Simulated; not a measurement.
**AlPN+ (singlet): trial inputs and their diagnosis**

3 inputs are run for AlPN+ (singlet) as typed; the log has to tell whether the result can be used and what must change.

Computed with an electronic-structure code, Gaussian basis. Level: the settings change from run to run.

31 further runs of the same task are left out: 10 for a known fault of the program, 8 that didn't finish, 13 set aside as unsound or not needed.

### Step 1. The system

The geometry is a PBE0/def2-TZVP stationary point (not a proven minimum) of the parent state, kept for this charge and spin.

3 atoms, charge 1, spin multiplicity 1.

Atoms are counted from 1 here; the program's logs count them from 0.

Bond lengths: Al1–N3 1.822 Å, P2–N3 1.528 Å. Angles: Al1–N3–P2 180.0°.

### Step 2. Attempt 1

File in.yaml:

```yaml
crystal:
  periodic: [false, false, false]
  atoms:
    - {symbol: Al, position_ang: [0.000000, 0.000000, 1.723793]}
    - {symbol: P, position_ang: [0.000000, 0.000000, -1.626028]}
    - {symbol: N, position_ang: [0.000000, 0.000000, -0.097765]}
basis:
  gaussian: {orbitals: cc-pVDZ}
total_charge: 1
magnetization: {spin_polarized: false}
correlation: {method: ccsd_t, frozen_orbitals: {Al: 20}}
scf: {omitted_lower_state_checks: [cluster_reference]}
```

On the command line:

```
$ dft run in.yaml --threads 1 --pin off --events-out ev --progress --plain --max-ram 2393MiB
```

Output:

```text
Functional definition: HF
  name "HF"
  cite "Fock, Z. Phys. 61, 126 (1930) doi:10.1007/BF01340294"
  parent pbe
  exchange = exact_x
  correlation = 0
these checks for a lower state are left out or cut short: cluster_reference
Error: "frozen_orbitals" has no count for P
```

Run time: 0.1 s. Hardware: 1 thread of AMD EPYC, shared host.

Diagnosis: The run was refused. The frozen-orbital counts are incomplete or too large. Fix: leave frozen_orbitals out, or give each element a count that its core has.

### Step 3. Attempt 2

File in.yaml:

```yaml
crystal:
  periodic: [false, false, false]
  atoms:
    - {symbol: Al, position_ang: [0.000000, 0.000000, 1.723793]}
    - {symbol: P, position_ang: [0.000000, 0.000000, -1.626028]}
    - {symbol: N, position_ang: [0.000000, 0.000000, -0.097765]}
basis:
  gaussian: {orbitals: cc-pVDZ}
total_charge: 1
magnetization: {spin_polarized: false, initial_magnetization: 6}
correlation: {active_space: {window: {electrons: 6, orbitals: 6}}}
```

The command is unchanged.

Output (excerpt; [...] marks lines left out):

```text
Functional definition: HF
  name "HF"
  cite "Fock, Z. Phys. 61, 126 (1930) doi:10.1007/BF01340294"
  parent pbe
[...]
510 factors; integrals over basis functions are off by at most 9.6e-4 eV
[...]
mean field -17321.56890399 eV, -636.5559162406 hartree, gradient 1.4e-6 eV, S^2 12.000000; 11 other end points of the search recorded, 0 dependent functions left out
reference -17321.56890399 eV, -636.5559162406 hartree; 20, 14 occupied and 30, 36 virtual orbitals, 510 factors
state -17321.56890399 eV, -636.5559162406 hartree
Total energy: -17321.56890399 eV, -636.5559162406 hartree
```

It took 14 s on 1 thread of AMD EPYC, shared host.

**Diagnosis.** The run converged, which proves nothing about the input. Far too many unpaired electrons are asked for. Its energy belongs to the state of multiplicity 7, not to the singlet that was meant. To mend it, set initial_magnetization to that of the wanted state.

### Step 4. Attempt 3

File in.yaml:

```yaml
crystal:
  periodic: [false, false, false]
  atoms:
    - {symbol: Al, position_ang: [0.000000, 0.000000, 1.723793]}
    - {symbol: P, position_ang: [0.000000, 0.000000, -1.626028]}
    - {symbol: N, position_ang: [0.000000, 0.000000, -0.097765]}
basis:
  gaussian: {orbitals: aug-cc-pVTZ}
total_charge: 1
magnetization: {spin_polarized: false}
correlation: {method: ccsdtq, electrons: all}
scf: {lower_state_search: off}
output: {forces: true}
```

Launched as before.

Output:

```text
Functional definition: HF
  name "HF"
  cite "Fock, Z. Phys. 61, 126 (1930) doi:10.1007/BF01340294"
  parent pbe
  exchange = exact_x
  correlation = 0
these checks for a lower state are left out or cut short: starts, cluster_reference, orbital_swaps, neighbouring_geometries, increment
1646 factors; integrals over basis functions are off by at most 2.2e-7 eV
mean field evaluation 1: about -17318.1932 eV, gradient 7.6e1 eV
mean field evaluation 2: about -17318.3037 eV, gradient 7.6e1 eV
mean field evaluation 4: about -17330.3608 eV, gradient 8.4e0 eV
mean field evaluation 8: about -17330.6077 eV, gradient 3.8e-1 eV
mean field -17330.60847412 eV, -636.8881143156 hartree, gradient 5.8e-6 eV, S^2 0.000000; 0 other end points of the search recorded, 0 dependent functions left out; unrestricted orbitals would lower it
reference -17330.60847412 eV, -636.8881143156 hartree; 17, 17 occupied and 129, 129 virtual orbitals, 1646 factors
Error: the run needs more than the 2.33 GiB of memory given, because the steps of its equations don't fit beside its arrays
refused for memory
```

Run time: 22 s. Hardware: 1 thread of AMD EPYC, shared host; peak memory 0.91 GiB.

What is wrong: The run was refused for memory. The method is too large for the memory allowed. Cure: freeze cores, shrink the basis or take a lower level.

### Step 5. How the runs ended

| attempt | level | ended | cause | time |
| --- | --- | --- | --- | --- |
| 1 | CCSD(T) on RHF/cc-pVDZ | refused | the frozen-orbital counts are incomplete or too large | 0.1 s |
| 2 | CASSCF(6,6)/cc-pVDZ | converged | far too many unpaired electrons are asked for | 14 s |
| 3 | CCSDTQ on RHF/aug-cc-pVTZ | out of memory | the method is too large for the memory allowed | 22 s |

1 refused, 1 converged, 1 out of memory. The input that converges on a wrong geometry or spin is the dangerous one: no error points at it, so geometry and ⟨S²⟩ have to be checked.
